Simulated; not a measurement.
Results of r²SCAN0 (plane waves, PAW) for rock-salt BaO.

Numerical settings: plane-wave cutoff 600 eV, 8×8×8 k mesh, scalar-relativistic PAW data made under PBE.

Computed at the level's own relaxed cell.

```
BaO
1.0
    0.00000     2.76002     2.76002
    2.76002     0.00000     2.76002
    2.76002     2.76002     0.00000
Ba O
1 1
Direct
  0.00000   0.00000   0.00000
  0.50000   0.50000   0.50000
```

Give the elastic tensor (Voigt notation, GPa, ions relaxed, in the Cartesian axes of the cell as printed).


```
  136.9    51.0    51.0     0.0     0.0     0.0
   51.0   136.9    51.0     0.0     0.0     0.0
   51.0    51.0   136.9     0.0     0.0     0.0
    0.0     0.0     0.0    36.1     0.0     0.0
    0.0     0.0     0.0     0.0    36.1     0.0
    0.0     0.0     0.0     0.0     0.0    36.1
```

Measured, for comparison: elastic constant C11 126 GPa, elastic constant C12 50.0 GPa, elastic constant C44 33.7 GPa (temperature not stated, not corrected to a static lattice; as tabulated in Oses et al. (2018), arXiv:1811.08464). Computed (rounded) less measured: elastic constant C11 +9 %, elastic constant C12 +2 %, elastic constant C44 +7 %. A static lattice is as a rule a little smaller and stiffer than an uncorrected measurement, which can account for part of this.

The computed numbers hold no vibrational or temperature effects.
